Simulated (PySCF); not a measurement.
# C2H4O: core binding energies at several levels of theory, part 2 of 3

PySCF 2.14.0. Atoms count from 0.

**8. Core-electron binding energies: TPSS, X2C**

The job: settings as JSON, then the geometry in Å.

```
{"job": {"kind": "xps", "xc": "TPSS"}, "charge": 0, "multiplicity": 1}
C     -0.449910     0.086541     0.053637
C      1.043686     0.093706     0.168936
O      1.744791     1.040500    -0.064246
H     -0.895982    -0.171153     1.028592
H     -0.813082     1.067085    -0.279836
H     -0.765871    -0.697425    -0.654041
H      1.493446    -0.879614     0.504592
```

Level: delta-SCF UKS TPSS, pcX-2 on the ionised atom, pcseg-1 elsewhere, spin-free X2C.

What it wrote:

```text
ground state, core basis on atom 0 (C), 93 functions
  cycle   1  E = -153.80254492  |g| = 7.72e-01
  cycle   2  E = -152.96117060  |g| = 2.08e+00
  cycle   3  E = -153.91260333  |g| = 2.23e-01
  cycle   4  E = -153.92251792  |g| = 1.08e-01
  cycle   5  E = -153.92520854  |g| = 1.20e-02
  cycle   6  E = -153.92524781  |g| = 2.70e-03
  cycle   7  E = -153.92524896  |g| = 7.44e-04
  cycle   8  E = -153.92524940  |g| = 1.53e-04
  E(ground) = -153.92527792 Eh
hole in C 1s of atom 0
  cycle   1  E = -142.66885766  |g| = 1.52e+00
  cycle   2  E = -141.66704352  |g| = 2.09e+00
  cycle   3  E = -142.98054681  |g| = 7.60e-01
  cycle   4  E = -143.06308844  |g| = 6.19e-01
  cycle   5  E = -143.21476206  |g| = 5.14e-02
  cycle   6  E = -143.21581560  |g| = 1.84e-02
  cycle   7  E = -143.21597279  |g| = 4.77e-03
  cycle   8  E = -143.21598477  |g| = 8.59e-04
  cycle   9  E = -143.21598485  |g| = 4.09e-04
  E(ion) = -143.21595643 Eh   <S^2> = 0.7617   hole on atom = 1.000   binding energy = 291.415 eV
ground state, core basis on atom 1 (C), 93 functions
  cycle   1  E = -153.93047082  |g| = 4.35e-01
  cycle   2  E = -153.92972521  |g| = 6.87e-02
  cycle   3  E = -153.92350328  |g| = 1.90e-01
  cycle   4  E = -153.93061369  |g| = 9.58e-03
  cycle   5  E = -153.93063433  |g| = 7.18e-04
  cycle   6  E = -153.93063523  |g| = 1.91e-04
  E(ground) = -153.93071694 Eh
hole in C 1s of atom 1
  cycle   1  E = -142.60133274  |g| = 1.51e+00
  cycle   2  E = -141.50166000  |g| = 2.17e+00
  cycle   3  E = -142.92192430  |g| = 7.44e-01
  cycle   4  E = -143.00336589  |g| = 5.50e-01
  cycle   5  E = -143.12711782  |g| = 1.22e-01
  cycle   6  E = -143.13503365  |g| = 3.29e-02
  cycle   7  E = -143.13563462  |g| = 7.72e-03
  cycle   8  E = -143.13568936  |g| = 2.45e-03
  cycle   9  E = -143.13570635  |g| = 1.16e-03
  cycle  10  E = -143.13570996  |g| = 1.70e-04
  E(ion) = -143.13575705 Eh   <S^2> = 0.7792   hole on atom = 1.000   binding energy = 293.746 eV
ground state, core basis on atom 2 (O), 93 functions
  cycle   1  E = -153.95347046  |g| = 6.99e-01
  cycle   2  E = -153.95033599  |g| = 1.38e-01
  cycle   3  E = -153.92891758  |g| = 3.66e-01
  cycle   4  E = -153.95391185  |g| = 4.23e-03
  cycle   5  E = -153.95391509  |g| = 2.08e-03
  cycle   6  E = -153.95391668  |g| = 5.10e-04
  cycle   7  E = -153.95391656  |g| = 6.99e-05
  E(ground) = -153.95369662 Eh
hole in O 1s of atom 2
  cycle   1  E = -133.35650733  |g| = 2.24e+00
  cycle   2  E = -132.55688237  |g| = 2.43e+00
  cycle   3  E = -134.06434583  |g| = 4.98e-01
  cycle   4  E = -134.11126520  |g| = 3.22e-01
  cycle   5  E = -134.16921123  |g| = 7.44e-02
  cycle   6  E = -134.17132774  |g| = 2.69e-02
  cycle   7  E = -134.17163904  |g| = 3.51e-03
  cycle   8  E = -134.17164535  |g| = 7.90e-04
  cycle   9  E = -134.17164524  |g| = 1.69e-04
  E(ion) = -134.17149994 Eh   <S^2> = 0.7594   hole on atom = 1.000   binding energy = 538.301 eV
```

Run time: 5.3 s. Hardware: 1 thread of Arm Neoverse V2, shared host; peak memory 0.35 GiB.

Binding energies by hole, beside the orbital energy of the ground state; the difference holds orbital relaxation and, for a density functional, its self-interaction error:

| hole | stands for | environment | ΔSCF (eV) | −ε (eV) | ⟨S²⟩ | measured (eV) |
| --- | --- | --- | --- | --- | --- | --- |
| C1s on C0 | C0 | methyl carbon α to a carbonyl | 291.42 | 272.3 | 0.762 | 291.60 |
| C1s on C1 | C1 | aldehyde carbonyl carbon | 293.75 | 274.3 | 0.779 | 294.00 |
| O1s on O2 | O2 | aldehyde oxygen | 538.30 | 514.2 | 0.759 | 538.50 |

Measured: gas; Reference energies for non-relativistic core ionization potentials, arXiv:2604.05920.

**9. Core holes by ΔSCF: HF, X2C**

Same as in step 8 but for these lines:

```diff
@@ -1,2 +1,2 @@
-{"job": {"kind": "xps", "xc": "TPSS"}, "charge": 0, "multiplicity": 1}
+{"job": {"kind": "xps", "xc": "HF"}, "charge": 0, "multiplicity": 1}
 C     -0.449910     0.086541     0.053637
```

Level: delta-SCF UKS HF, pcX-2 on the ionised atom, pcseg-1 elsewhere, spin-free X2C.

What it wrote:

```text
ground state, core basis on atom 0 (C), 93 functions
  cycle   1  E = -152.86459971  |g| = 6.83e-01
  cycle   2  E = -152.91878231  |g| = 5.66e-01
  cycle   3  E = -152.97714421  |g| = 5.27e-02
  cycle   4  E = -152.97858057  |g| = 1.89e-02
  cycle   5  E = -152.97877618  |g| = 7.92e-03
  cycle   6  E = -152.97882224  |g| = 3.01e-03
  cycle   7  E = -152.97882772  |g| = 6.91e-04
  cycle   8  E = -152.97882799  |g| = 9.58e-05
  E(ground) = -152.97882799 Eh
hole in C 1s of atom 0
  cycle   1  E = -141.72859647  |g| = 1.49e+00
  cycle   2  E = -142.08306830  |g| = 7.43e-01
  cycle   3  E = -142.25970962  |g| = 1.27e-01
  cycle   4  E = -142.26512867  |g| = 5.57e-02
  cycle   5  E = -142.26641573  |g| = 1.64e-02
  cycle   6  E = -142.26688418  |g| = 8.94e-03
  cycle   7  E = -142.26708421  |g| = 2.72e-03
  cycle   8  E = -142.26710094  |g| = 1.18e-03
  cycle   9  E = -142.26710480  |g| = 9.69e-04
  cycle  10  E = -142.26710815  |g| = 9.36e-04
  cycle  11  E = -142.26711252  |g| = 9.23e-04
  cycle  12  E = -142.26712875  |g| = 8.87e-04
  cycle  13  E = -142.26720257  |g| = 9.16e-04
  cycle  14  E = -142.26721045  |g| = 4.48e-04
  E(ion) = -142.26721045 Eh   <S^2> = 0.7992   hole on atom = 1.000   binding energy = 291.478 eV
ground state, core basis on atom 1 (C), 93 functions
  cycle   1  E = -152.98561628  |g| = 3.12e-02
  cycle   2  E = -152.98573859  |g| = 7.52e-03
  cycle   3  E = -152.98574753  |g| = 4.41e-03
  cycle   4  E = -152.98575127  |g| = 7.27e-04
  cycle   5  E = -152.98575145  |g| = 2.33e-04
  E(ground) = -152.98575145 Eh
hole in C 1s of atom 1
  cycle   1  E = -141.64457530  |g| = 1.48e+00
  cycle   2  E = -141.91363627  |g| = 8.99e-01
  cycle   3  E = -142.14929950  |g| = 2.36e-01
  cycle   4  E = -142.16958716  |g| = 6.94e-02
  cycle   5  E = -142.17249432  |g| = 3.07e-02
  cycle   6  E = -142.17495078  |g| = 2.97e-02
  cycle   7  E = -142.17586877  |g| = 3.01e-02
  cycle   8  E = -142.17024353  |g| = 2.39e-02
  cycle   9  E = -142.16485749  |g| = 1.32e-02
  cycle  10  E = -142.16418423  |g| = 6.90e-03
[... 30 cycles left out ...]
  cycle  41  E = -142.16462569  |g| = 6.29e-03
  cycle  42  E = -142.16474651  |g| = 6.63e-03
  cycle  43  E = -142.16470538  |g| = 6.51e-03
  cycle  44  E = -142.16437850  |g| = 5.75e-03
  cycle  45  E = -142.16421739  |g| = 5.54e-03
  cycle  46  E = -142.16408492  |g| = 5.49e-03
  cycle  47  E = -142.16412141  |g| = 5.49e-03
  cycle  48  E = -142.16546244  |g| = 9.02e-03
  cycle  49  E = -142.16579496  |g| = 1.03e-02
  cycle  50  E = -142.16451679  |g| = 6.08e-03
hole again with damping 0.5
  cycle   1  E = -141.64457530  |g| = 1.48e+00
  cycle   2  E = -141.91363627  |g| = 8.99e-01
  cycle   3  E = -142.16438788  |g| = 1.12e-01
  cycle   4  E = -142.16915672  |g| = 5.36e-02
  cycle   5  E = -142.17073673  |g| = 3.83e-02
  cycle   6  E = -142.17292372  |g| = 3.01e-02
  cycle   7  E = -142.17517500  |g| = 2.99e-02
  cycle   8  E = -142.17653824  |g| = 3.05e-02
  cycle   9  E = -142.16929788  |g| = 2.33e-02
  cycle  10  E = -142.16503585  |g| = 1.49e-02
[... 60 cycles left out ...]
  cycle  71  E = -142.16570537  |g| = 9.95e-03
  cycle  72  E = -142.16554731  |g| = 9.37e-03
  cycle  73  E = -142.16291394  |g| = 8.76e-03
  cycle  74  E = -142.16574629  |g| = 1.01e-02
  cycle  75  E = -142.16609374  |g| = 1.14e-02
  cycle  76  E = -142.16634239  |g| = 1.23e-02
  cycle  77  E = -142.16632506  |g| = 1.22e-02
  cycle  78  E = -142.16657441  |g| = 1.31e-02
  cycle  79  E = -142.16605857  |g| = 1.13e-02
  cycle  80  E = -142.16592679  |g| = 1.08e-02
hole again, all orbitals by overlap
  cycle   1  E = -141.64457530  |g| = 1.48e+00
  cycle   2  E = -141.91363627  |g| = 8.99e-01
  cycle   3  E = -142.16438788  |g| = 1.12e-01
  cycle   4  E = -142.16915672  |g| = 5.36e-02
  cycle   5  E = -142.17073673  |g| = 3.83e-02
  cycle   6  E = -142.17292372  |g| = 3.01e-02
  cycle   7  E = -142.17517500  |g| = 2.99e-02
  cycle   8  E = -142.17653824  |g| = 3.05e-02
  cycle   9  E = -142.16929788  |g| = 2.33e-02
  cycle  10  E = -142.16503585  |g| = 1.49e-02
[... 60 cycles left out ...]
  cycle  71  E = -142.16570537  |g| = 9.95e-03
  cycle  72  E = -142.16554731  |g| = 9.37e-03
  cycle  73  E = -142.16291394  |g| = 8.76e-03
  cycle  74  E = -142.16574629  |g| = 1.01e-02
  cycle  75  E = -142.16609374  |g| = 1.14e-02
  cycle  76  E = -142.16634239  |g| = 1.23e-02
  cycle  77  E = -142.16632506  |g| = 1.22e-02
  cycle  78  E = -142.16657441  |g| = 1.31e-02
  cycle  79  E = -142.16605857  |g| = 1.13e-02
  cycle  80  E = -142.16592679  |g| = 1.08e-02
  E(ion) = -142.16592679 Eh   <S^2> = 0.7716   hole on atom = 1.000   binding energy = 294.422 eV
ground state, core basis on atom 2 (O), 93 functions
  cycle   1  E = -153.00835987  |g| = 3.59e-02
  cycle   2  E = -153.00844975  |g| = 1.46e-02
  cycle   3  E = -153.00847967  |g| = 6.47e-03
  cycle   4  E = -153.00848708  |g| = 5.42e-04
  cycle   5  E = -153.00848726  |g| = 2.17e-04
  E(ground) = -153.00848726 Eh
hole in O 1s of atom 2
  cycle   1  E = -132.43433424  |g| = 2.19e+00
  cycle   2  E = -132.94018663  |g| = 1.20e+00
  cycle   3  E = -133.24841468  |g| = 1.15e-01
  cycle   4  E = -133.25328309  |g| = 2.98e-02
  cycle   5  E = -133.25393225  |g| = 1.45e-02
  cycle   6  E = -133.25422539  |g| = 4.68e-03
  cycle   7  E = -133.25426304  |g| = 2.10e-03
  cycle   8  E = -133.25427187  |g| = 6.51e-04
  cycle   9  E = -133.25427275  |g| = 1.89e-04
  E(ion) = -133.25427275 Eh   <S^2> = 0.7736   hole on atom = 1.000   binding energy = 537.540 eV
```

Wall time 7.6 s (1 thread of Arm Neoverse V2, shared host); peak memory 0.35 GiB.

Diagnosis: The run did not converge. Numbers from the part that failed are no properties of the molecule.

**10. Core holes by ΔSCF: CAM-B3LYP, X2C**

Same as in step 9 but for these lines:

```diff
@@ -1,2 +1,2 @@
-{"job": {"kind": "xps", "xc": "HF"}, "charge": 0, "multiplicity": 1}
+{"job": {"kind": "xps", "xc": "CAM-B3LYP"}, "charge": 0, "multiplicity": 1}
 C     -0.449910     0.086541     0.053637
```

Method: delta-SCF UKS CAM-B3LYP, pcX-2 on the ionised atom, pcseg-1 elsewhere, spin-free X2C.

What it wrote:

```text
ground state, core basis on atom 0 (C), 93 functions
  cycle   1  E = -153.71071614  |g| = 7.52e-01
  cycle   2  E = -153.49939066  |g| = 1.33e+00
  cycle   3  E = -153.82982682  |g| = 6.03e-02
  cycle   4  E = -153.83046579  |g| = 3.57e-02
  cycle   5  E = -153.83074956  |g| = 6.09e-03
  cycle   6  E = -153.83076002  |g| = 1.59e-03
  cycle   7  E = -153.83076127  |g| = 4.84e-04
  E(ground) = -153.83070983 Eh
hole in C 1s of atom 0
  cycle   1  E = -142.57827460  |g| = 1.51e+00
  cycle   2  E = -142.44709663  |g| = 1.42e+00
  cycle   3  E = -143.07847100  |g| = 3.28e-01
  cycle   4  E = -143.09773076  |g| = 2.38e-01
  cycle   5  E = -143.11807743  |g| = 1.48e-02
  cycle   6  E = -143.11819080  |g| = 4.63e-03
  cycle   7  E = -143.11820816  |g| = 1.83e-03
  cycle   8  E = -143.11821383  |g| = 4.74e-04
  E(ion) = -143.11816262 Eh   <S^2> = 0.7601   hole on atom = 1.000   binding energy = 291.503 eV
ground state, core basis on atom 1 (C), 93 functions
  cycle   1  E = -153.83640716  |g| = 4.87e-02
  cycle   2  E = -153.83639062  |g| = 2.71e-02
  cycle   3  E = -153.83643648  |g| = 2.19e-02
  cycle   4  E = -153.83652081  |g| = 2.39e-03
  cycle   5  E = -153.83652207  |g| = 2.19e-04
  E(ground) = -153.83652479 Eh
hole in C 1s of atom 1
  cycle   1  E = -142.50047892  |g| = 1.50e+00
  cycle   2  E = -142.18303074  |g| = 1.62e+00
  cycle   3  E = -142.93147731  |g| = 5.19e-01
  cycle   4  E = -143.01137920  |g| = 2.02e-01
  cycle   5  E = -143.02677439  |g| = 2.32e-02
  cycle   6  E = -143.02714414  |g| = 1.06e-02
  cycle   7  E = -143.02730436  |g| = 6.04e-03
  cycle   8  E = -143.02750296  |g| = 3.57e-03
  cycle   9  E = -143.02759991  |g| = 1.52e-03
  cycle  10  E = -143.02761276  |g| = 3.36e-04
  E(ion) = -143.02762049 Eh   <S^2> = 0.7935   hole on atom = 1.000   binding energy = 294.125 eV
ground state, core basis on atom 2 (O), 93 functions
  cycle   1  E = -153.85963510  |g| = 7.47e-02
  cycle   2  E = -153.85940532  |g| = 4.91e-02
  cycle   3  E = -153.85959891  |g| = 3.52e-02
  cycle   4  E = -153.85980391  |g| = 7.62e-04
  cycle   5  E = -153.85980369  |g| = 2.30e-04
  E(ground) = -153.85967208 Eh
hole in O 1s of atom 2
  cycle   1  E = -133.26564284  |g| = 2.23e+00
  cycle   2  E = -133.19240712  |g| = 1.95e+00
  cycle   3  E = -134.05690639  |g| = 2.63e-01
  cycle   4  E = -134.07487279  |g| = 6.85e-02
  cycle   5  E = -134.07679877  |g| = 9.19e-03
  cycle   6  E = -134.07685790  |g| = 2.33e-03
  cycle   7  E = -134.07686486  |g| = 1.11e-03
  cycle   8  E = -134.07686571  |g| = 5.24e-04
  cycle   9  E = -134.07686596  |g| = 1.57e-04
  E(ion) = -134.07673997 Eh   <S^2> = 0.7592   hole on atom = 1.000   binding energy = 538.321 eV
```

Run time: 5.5 s. Hardware: 1 thread of Arm Neoverse V2, shared host; peak memory 0.39 GiB.

The holes in one table. −ε is the ground-state orbital energy:

| hole | stands for | environment | ΔSCF (eV) | −ε (eV) | ⟨S²⟩ | measured (eV) |
| --- | --- | --- | --- | --- | --- | --- |
| C1s on C0 | C0 | methyl carbon α to a carbonyl | 291.50 | 279.3 | 0.760 | 291.60 |
| C1s on C1 | C1 | aldehyde carbonyl carbon | 294.13 | 281.6 | 0.794 | 294.00 |
| O1s on O2 | O2 | aldehyde oxygen | 538.32 | 522.9 | 0.759 | 538.50 |

Measured: gas; Reference energies for non-relativistic core ionization potentials, arXiv:2604.05920.

**11. X-ray photoelectron lines: SCAN, X2C**

Same as in step 10 but for these lines:

```diff
@@ -1,2 +1,2 @@
-{"job": {"kind": "xps", "xc": "CAM-B3LYP"}, "charge": 0, "multiplicity": 1}
+{"job": {"kind": "xps", "basis": "pcX-1"}, "charge": 0, "multiplicity": 1}
 C     -0.449910     0.086541     0.053637
```

Level: delta-SCF UKS SCAN, pcX-1 on the ionised atom, pcseg-1 elsewhere, spin-free X2C.

What it wrote:

```text
ground state, core basis on atom 0 (C), 72 functions
  cycle   1  E = -153.70793020  |g| = 6.92e-01
  cycle   2  E = -153.19154951  |g| = 1.69e+00
  cycle   3  E = -153.79965918  |g| = 1.87e-01
  cycle   4  E = -153.80706072  |g| = 6.48e-02
  cycle   5  E = -153.80804696  |g| = 8.23e-03
  cycle   6  E = -153.80805852  |g| = 3.96e-03
  cycle   7  E = -153.80806261  |g| = 8.01e-04
  cycle   8  E = -153.80806337  |g| = 9.40e-05
  E(ground) = -153.81397921 Eh
hole in C 1s of atom 0
  cycle   1  E = -142.55278625  |g| = 1.50e+00
  cycle   2  E = -141.80368207  |g| = 1.88e+00
  cycle   3  E = -142.90118434  |g| = 6.95e-01
  cycle   4  E = -142.98875360  |g| = 5.22e-01
  cycle   5  E = -143.09662861  |g| = 4.64e-02
  cycle   6  E = -143.09740244  |g| = 1.22e-02
  cycle   7  E = -143.09747961  |g| = 4.35e-03
  cycle   8  E = -143.09749270  |g| = 1.29e-03
  cycle   9  E = -143.09749402  |g| = 5.58e-04
  cycle  10  E = -143.09749440  |g| = 1.19e-04
  E(ion) = -143.10235191 Eh   <S^2> = 0.7672   hole on atom = 1.000   binding energy = 291.478 eV
ground state, core basis on atom 1 (C), 72 functions
  cycle   1  E = -153.80652766  |g| = 4.88e-02
  cycle   2  E = -153.80560169  |g| = 8.25e-02
  cycle   3  E = -153.80690916  |g| = 2.28e-02
  cycle   4  E = -153.80701230  |g| = 4.25e-03
  cycle   5  E = -153.80701718  |g| = 4.68e-04
  E(ground) = -153.81265172 Eh
hole in C 1s of atom 1
  cycle   1  E = -142.47157086  |g| = 1.49e+00
  cycle   2  E = -141.58649355  |g| = 1.99e+00
  cycle   3  E = -142.78626191  |g| = 7.46e-01
  cycle   4  E = -142.91199331  |g| = 4.57e-01
  cycle   5  E = -142.99922927  |g| = 9.41e-02
  cycle   6  E = -143.00391401  |g| = 3.41e-02
  cycle   7  E = -143.00476216  |g| = 1.19e-02
  cycle   8  E = -143.00511659  |g| = 8.61e-03
  cycle   9  E = -143.00548460  |g| = 5.27e-03
  cycle  10  E = -143.00560317  |g| = 2.11e-03
  cycle  11  E = -143.00560605  |g| = 9.73e-04
  cycle  12  E = -143.00561035  |g| = 7.22e-04
  cycle  13  E = -143.00561308  |g| = 6.72e-04
  cycle  14  E = -143.00561999  |g| = 5.80e-04
  cycle  15  E = -143.00562546  |g| = 4.65e-04
  E(ion) = -143.01001077 Eh   <S^2> = 0.8596   hole on atom = 1.000   binding energy = 293.955 eV
ground state, core basis on atom 2 (O), 72 functions
  cycle   1  E = -153.80901499  |g| = 4.63e-02
  cycle   2  E = -153.80780547  |g| = 8.85e-02
  cycle   3  E = -153.80933210  |g| = 1.87e-02
  cycle   4  E = -153.80939377  |g| = 4.61e-03
  cycle   5  E = -153.80939808  |g| = 3.98e-04
  E(ground) = -153.81243999 Eh
hole in O 1s of atom 2
  cycle   1  E = -133.21635833  |g| = 2.21e+00
  cycle   2  E = -132.67694436  |g| = 2.19e+00
  cycle   3  E = -133.92324401  |g| = 4.91e-01
  cycle   4  E = -133.98444979  |g| = 2.47e-01
  cycle   5  E = -134.01922118  |g| = 5.72e-02
  cycle   6  E = -134.02055209  |g| = 2.24e-02
  cycle   7  E = -134.02076430  |g| = 4.34e-03
  cycle   8  E = -134.02077482  |g| = 1.37e-03
  cycle   9  E = -134.02077629  |g| = 3.66e-04
  E(ion) = -134.02629043 Eh   <S^2> = 0.7655   hole on atom = 1.000   binding energy = 538.409 eV
```

Run time: 4 s. Hardware: 1 thread of Arm Neoverse V2, shared host; peak memory 0.39 GiB.

The holes in one table. −ε is the ground-state orbital energy:

| hole | stands for | environment | ΔSCF (eV) | −ε (eV) | ⟨S²⟩ | measured (eV) |
| --- | --- | --- | --- | --- | --- | --- |
| C1s on C0 | C0 | methyl carbon α to a carbonyl | 291.48 | 273.9 | 0.767 | 291.60 |
| C1s on C1 | C1 | aldehyde carbonyl carbon | 293.95 (doubtful) | 276.1 | 0.860 | 294.00 |
| O1s on O2 | O2 | aldehyde oxygen | 538.41 | 516.3 | 0.765 | 538.50 |

Measured: gas; Reference energies for non-relativistic core ionization potentials, arXiv:2604.05920.

Doubtful: the ion did not converge, its hole moved, or its ⟨S²⟩ is well above 0.75.

**12. Core holes by ΔSCF: SCAN, X2C**

Same as in step 11 but for these lines:

```diff
@@ -1,2 +1,2 @@
-{"job": {"kind": "xps", "basis": "pcX-1"}, "charge": 0, "multiplicity": 1}
+{"job": {"kind": "xps", "basis": "cc-pCVTZ"}, "charge": 0, "multiplicity": 1}
 C     -0.449910     0.086541     0.053637
```

Method: delta-SCF UKS SCAN, cc-pCVTZ on the ionised atom, pcseg-1 elsewhere, spin-free X2C.

What it wrote:

```text
ground state, core basis on atom 0 (C), 91 functions
  cycle   1  E = -153.72631393  |g| = 6.95e-01
  cycle   2  E = -153.20778508  |g| = 1.69e+00
  cycle   3  E = -153.81796375  |g| = 1.98e-01
  cycle   4  E = -153.82626690  |g| = 6.72e-02
  cycle   5  E = -153.82732553  |g| = 8.45e-03
  cycle   6  E = -153.82733863  |g| = 3.96e-03
  cycle   7  E = -153.82734226  |g| = 8.73e-04
  cycle   8  E = -153.82734344  |g| = 1.23e-04
  E(ground) = -153.83328581 Eh
hole in C 1s of atom 0
  cycle   1  E = -142.56918744  |g| = 1.50e+00
  cycle   2  E = -141.79082921  |g| = 1.90e+00
  cycle   3  E = -142.91548061  |g| = 7.00e-01
  cycle   4  E = -143.00326682  |g| = 5.29e-01
  cycle   5  E = -143.11450408  |g| = 4.87e-02
  cycle   6  E = -143.11530504  |g| = 1.29e-02
  cycle   7  E = -143.11538730  |g| = 5.08e-03
  cycle   8  E = -143.11540387  |g| = 1.44e-03
  cycle   9  E = -143.11540618  |g| = 6.53e-04
  cycle  10  E = -143.11540571  |g| = 1.50e-04
  E(ion) = -143.12012122 Eh   <S^2> = 0.7678   hole on atom = 1.000   binding energy = 291.520 eV
ground state, core basis on atom 1 (C), 91 functions
  cycle   1  E = -153.83181338  |g| = 1.90e-02
  cycle   2  E = -153.83180281  |g| = 1.80e-02
  cycle   3  E = -153.83187708  |g| = 5.02e-03
  cycle   4  E = -153.83188027  |g| = 3.91e-03
  cycle   5  E = -153.83188195  |g| = 4.51e-04
  E(ground) = -153.83766196 Eh
hole in C 1s of atom 1
  cycle   1  E = -142.49411652  |g| = 1.49e+00
  cycle   2  E = -141.57749169  |g| = 2.01e+00
  cycle   3  E = -142.82428351  |g| = 7.26e-01
  cycle   4  E = -142.93239993  |g| = 4.69e-01
  cycle   5  E = -143.02294982  |g| = 1.02e-01
  cycle   6  E = -143.02847524  |g| = 3.42e-02
  cycle   7  E = -143.02931443  |g| = 1.25e-02
  cycle   8  E = -143.02967021  |g| = 8.97e-03
  cycle   9  E = -143.03002359  |g| = 5.64e-03
  cycle  10  E = -143.03016223  |g| = 2.70e-03
  cycle  11  E = -143.03016499  |g| = 1.09e-03
  cycle  12  E = -143.03017004  |g| = 7.55e-04
  cycle  13  E = -143.03017296  |g| = 7.01e-04
  cycle  14  E = -143.03017846  |g| = 6.10e-04
  cycle  15  E = -143.03018455  |g| = 4.80e-04
  E(ion) = -143.03440950 Eh   <S^2> = 0.8612   hole on atom = 1.000   binding energy = 293.971 eV
ground state, core basis on atom 2 (O), 91 functions
  cycle   1  E = -153.85162353  |g| = 3.11e-02
  cycle   2  E = -153.85105153  |g| = 6.19e-02
  cycle   3  E = -153.85175677  |g| = 1.18e-02
  cycle   4  E = -153.85178153  |g| = 3.07e-03
  cycle   5  E = -153.85178433  |g| = 3.58e-04
  E(ground) = -153.85524468 Eh
hole in O 1s of atom 2
  cycle   1  E = -133.25177906  |g| = 2.21e+00
  cycle   2  E = -132.69419512  |g| = 2.21e+00
  cycle   3  E = -133.96534907  |g| = 4.88e-01
  cycle   4  E = -134.02374578  |g| = 2.55e-01
  cycle   5  E = -134.06064159  |g| = 5.93e-02
  cycle   6  E = -134.06203834  |g| = 2.25e-02
  cycle   7  E = -134.06225205  |g| = 4.67e-03
  cycle   8  E = -134.06226454  |g| = 1.52e-03
  cycle   9  E = -134.06226679  |g| = 4.58e-04
  E(ion) = -134.06774265 Eh   <S^2> = 0.7665   hole on atom = 1.000   binding energy = 538.445 eV
```

It took 5.2 s on 1 thread of Arm Neoverse V2, shared host; peak memory 0.39 GiB.

Binding energies by hole, beside the orbital energy of the ground state; the difference holds orbital relaxation and, for a density functional, its self-interaction error:

| hole | stands for | environment | ΔSCF (eV) | −ε (eV) | ⟨S²⟩ | measured (eV) |
| --- | --- | --- | --- | --- | --- | --- |
| C1s on C0 | C0 | methyl carbon α to a carbonyl | 291.52 | 274.0 | 0.768 | 291.60 |
| C1s on C1 | C1 | aldehyde carbonyl carbon | 293.97 (doubtful) | 276.1 | 0.861 | 294.00 |
| O1s on O2 | O2 | aldehyde oxygen | 538.45 | 516.5 | 0.766 | 538.50 |

Measured: gas; Reference energies for non-relativistic core ionization potentials, arXiv:2604.05920.

Doubtful: the ion did not converge, its hole moved, or its ⟨S²⟩ is well above 0.75.

[end of part 2 of 3]
